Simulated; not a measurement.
# AlCO (quartet): inputs that go wrong

3 inputs are run for AlCO (quartet) as typed; the log has to tell whether the result can be used and what must change.

Method: the settings change from run to run; program: unnamed code, Gaussian basis.

31 further runs of the same task are left out: 9 for a known fault of the program, 12 that didn't finish, 10 set aside as unsound or not needed. Runs told in other sessions of the task aren't counted.

## (1) What is computed

The geometry is a PBE0/def2-TZVP stationary point (not a proven minimum) of the parent state, kept for this charge and spin.

3 atoms, charge 0, spin multiplicity 4.

Atoms are counted from 1 here; the program's logs count them from 0.

Bond lengths: C1–Al2 1.973 Å, Al2–O3 1.599 Å. Angles: C1–Al2–O3 180.0°.

As a file:

```
C     0.0000    0.0000    1.8484
Al    0.0000    0.0000   -0.1246
O     0.0000    0.0000   -1.7239
```

## (2) Attempt 1

in.yaml

```yaml
crystal:
  periodic: [false, false, false]
  atoms:
    - {symbol: C, position_ang: [0.000000, 0.000000, 1.848433]}
    - {symbol: Al, position_ang: [0.000000, 0.000000, -0.124566]}
    - {symbol: O, position_ang: [0.000000, 0.000000, -1.723867]}
basis:
  gaussian: {orbitals: STO-3G}
magnetization: {spin_polarized: false, initial_magnetization: 3}
correlation: {method: sc_nevpt2, electrons: valence}
```

On the command line:

```bash
dft run in.yaml --threads 1 --pin off --events-out ev --progress --plain --max-ram 2393MiB
```

What it wrote:

```text
Error: this correlation method needs an active space: name one as the reference
```

Wall time 0.03 s (1 thread of Arm Neoverse V1, shared host).

What is wrong: The run was refused. This method needs an active space and has none. Cure: add an active_space block.

## (3) Attempt 2

in.yaml

```yaml
crystal:
  periodic: [false, false, false]
  atoms:
    - {symbol: C, position_ang: [0.000000, 0.000000, 1.848433]}
    - {symbol: Al, position_ang: [0.000000, 0.000000, -0.124566]}
    - {symbol: O, position_ang: [0.000000, 0.000000, -1.723867]}
basis:
  gaussian: {orbitals: cc-pVDZ}
magnetization: {spin_polarized: true, initial_magnetization: 9}
hamiltonian: {xc: {name: r2SCAN}}
correlation: {method: bccd, electrons: outside_noble_gas}
scf: {lower_state_search: full}
```

Launched as before.

What it wrote:

```text
Functional definition: r2SCAN
  name "r2SCAN"
  cite "Furness, Kaplan, Ning, Perdew & Sun, J. Phys. Chem. Lett. 11, 8208 (2020) doi:10.1021/acs.jpclett.0c02405"
  cite "Furness, Kaplan, Ning, Perdew & Sun, J. Phys. Chem. Lett. 11, 9248 (2020) doi:10.1021/acs.jpclett.0c03077"
  parent r2scan
  parameter k0 = 0.174
  parameter k1 = 0.065
  parameter a1 = 4.9479
  exchange = r2scan_x(k0 = k0, k1 = k1, a1 = a1)
  correlation = r2scan_c
442 factors; integrals over basis functions are off by at most 5.4e-4 eV
mean field evaluation 1: about -9642.7735 eV, gradient 2.8e1 eV
mean field evaluation 2: about -9642.7706 eV, gradient 2.8e1 eV
mean field evaluation 4: about -9650.4116 eV, gradient 2.2e1 eV
mean field evaluation 8: about -9653.4054 eV, gradient 1.8e-1 eV
mean field evaluation 16: about -9653.4075 eV, gradient 1.4e-5 eV
mean field evaluation 32: about -9638.2608 eV, gradient 1.4e1 eV
mean field evaluation 64: about -9652.1171 eV, gradient 8.3e-3 eV
mean field evaluation 96: about -9581.2617 eV, gradient 1.1e2 eV
mean field evaluation 128: about -9653.4075 eV, gradient 2.9e-4 eV
mean field -9653.40747213 eV, -354.7561812863 hartree, gradient 5.2e-6 eV, S^2 24.754240; 9 other end points of the search recorded, 0 dependent functions left out
7 core orbitals not correlated: weight in the atoms' cores, before any rotation towards them, 1.000 or more for the frozen orbitals, at most 0.000 for the correlated occupied ones
reference -9631.56556608 eV, -353.9535060438 hartree; 11, 2 occupied and 28, 37 virtual orbitals, 442 factors
second order -3.82560851 eV of doubles, -0.10002265 eV of singles
cycle   1  -4.40951136 eV  change   -4.8e-1 eV  update   4.4e-2
cycle   2  -4.53940449 eV  change   -1.3e-1 eV  update   1.4e-2
cycle   3  -4.56353179 eV  change   -2.4e-2 eV  update   6.0e-3
cycle   4  -4.56368823 eV  change   -1.6e-4 eV  update   2.2e-3
cycle   5  -4.56389303 eV  change   -2.0e-4 eV  update   1.1e-3
cycle   6  -4.56457502 eV  change   -6.8e-4 eV  update   4.8e-4
cycle   7  -4.56455584 eV  change    1.9e-5 eV  update   1.9e-4
cycle   8  -4.56451155 eV  change    4.4e-5 eV  update   8.6e-5
cycle   9  -4.56450702 eV  change    4.5e-6 eV  update   3.7e-5
cycle  10  -4.56450425 eV  change    2.8e-6 eV  update   1.5e-5
Total energy: -9636.13007033 eV, -354.1212484810 hartree
```

It took 16 s on 1 thread of Arm Neoverse V1, shared host.

What is wrong: The run converged, which proves nothing about the input. Far too many unpaired electrons are asked for. Its energy belongs to the state of multiplicity 10, not to the quartet that was meant. Fix: set initial_magnetization to that of the wanted state.

## (4) Attempt 3

in.yaml

```yaml
crystal:
  periodic: [false, false, false]
  atoms:
    - {symbol: C, position_ang: [0.000000, 0.000000, 1.848433]}
    - {symbol: Al, position_ang: [0.000000, 0.000000, -0.124566]}
    - {symbol: O, position_ang: [0.000000, 0.000000, -1.723867]}
basis:
  gaussian: {orbitals: def2-TZVPP}
magnetization: {spin_polarized: false, initial_magnetization: 3}
correlation: {method: ccsdtq, electrons: all}
```

Same command.

What it wrote:

```text
Functional definition: HF
  name "HF"
  cite "Fock, Z. Phys. 61, 126 (1930) doi:10.1007/BF01340294"
  parent pbe
  exchange = exact_x
  correlation = 0
1235 factors; integrals over basis functions are off by at most 1.9e-7 eV
mean field evaluation 1: about -9639.6282 eV, gradient 5.3e1 eV
mean field evaluation 2: about -9639.6313 eV, gradient 5.3e1 eV
mean field evaluation 4: about -9642.4044 eV, gradient 3.3e1 eV
mean field evaluation 8: about -9647.5391 eV, gradient 8.3e-1 eV
mean field evaluation 16: about -9639.6282 eV, gradient 5.3e1 eV
mean field evaluation 32: about -9644.0249 eV, gradient 5.3e-3 eV
mean field evaluation 64: about -9643.7889 eV, gradient 3.9e0 eV
mean field evaluation 96: about -9642.5780 eV, gradient 1.4e0 eV
mean field evaluation 128: about -9644.0061 eV, gradient 1.6e-2 eV
mean field evaluation 160: about -9641.2103 eV, gradient 2.5e0 eV
mean field evaluation 192: about -9643.0069 eV, gradient 7.0e-4 eV
mean field evaluation 224: about -9642.6607 eV, gradient 1.5e-3 eV
mean field evaluation 256: about -9640.2053 eV, gradient 2.1e-2 eV
mean field evaluation 288: about -9639.9439 eV, gradient 4.1e-2 eV
mean field evaluation 320: about -9639.7587 eV, gradient 3.5e0 eV
mean field evaluation 352: about -9646.1704 eV, gradient 2.6e0 eV
mean field evaluation 384: about -9644.2449 eV, gradient 5.1e0 eV
mean field evaluation 416: about -9645.5643 eV, gradient 1.2e-2 eV
mean field evaluation 448: about -9645.5665 eV, gradient 1.4e-1 eV
mean field evaluation 480: about -9645.5644 eV, gradient 1.4e-2 eV
mean field evaluation 512: about -9643.6381 eV, gradient 6.7e0 eV
mean field evaluation 544: about -9644.0249 eV, gradient 1.9e-2 eV
mean field evaluation 576: about -9644.0061 eV, gradient 6.0e-4 eV
mean field evaluation 608: about -9643.2998 eV, gradient 1.4e-3 eV
mean field evaluation 640: about -9642.2738 eV, gradient 6.8e0 eV
mean field -9647.54591389 eV, -354.5407729940 hartree, gradient 3.2e-6 eV, S^2 3.750000; 7 other end points of the search recorded, 0 dependent functions left out
mean field evaluation 672: about -9647.1448 eV, gradient 2.5e0 eV
mean field evaluation 704: about -9644.7763 eV, gradient 2.0e0 eV
mean field evaluation 736: about -9646.4737 eV, gradient 7.8e-3 eV
determinant -9647.54591389 eV, -354.5407729940 hartree, with singles and doubles -9663.45352142 eV, -355.1253667880 hartree
determinant -9646.19068441 eV, -354.4909692291 hartree, with singles and doubles -9661.88014953 eV, -355.0675464377 hartree
determinant -9644.49189613 eV, -354.4285399112 hartree, with singles and doubles -9660.20687510 eV, -355.0060547364 hartree
determinant -9644.02485642 eV, -354.4113765188 hartree, with singles and doubles -9659.48797086 eV, -354.9796354930 hartree
determinant -9644.00608166 eV, -354.4106865590 hartree, with singles and doubles -9659.46023040 eV, -354.9786160498 hartree
reference -9647.54591389 eV, -354.5407729940 hartree; 15, 12 occupied and 89, 92 virtual orbitals, 1235 factors
Error: with its amplitudes the run needs 4367.73 GiB of memory by its plan, which may be too low or too high, and 2.33 GiB are given
refused for memory
```

Wall time 68 s (1 thread of Arm Neoverse V1, shared host); peak memory 0.49 GiB.

**Diagnosis.** The run was refused for memory. The method is too large for the memory allowed. Cure: freeze cores, shrink the basis or take a lower level.

## (5) Summary

| attempt | level | ended | cause | time |
| --- | --- | --- | --- | --- |
| 1 | 'sc_nevpt2'/STO-3G | refused | this method needs an active space and has none | 0.03 s |
| 2 | BCCD/cc-pVDZ | converged | far too many unpaired electrons are asked for | 16 s |
| 3 | CCSDTQ on ROHF/def2-TZVPP | out of memory | the method is too large for the memory allowed | 68 s |

1 refused, 1 converged, 1 out of memory. The input that converges on a wrong geometry or spin is the dangerous one: no error points at it, so geometry and ⟨S²⟩ have to be checked.
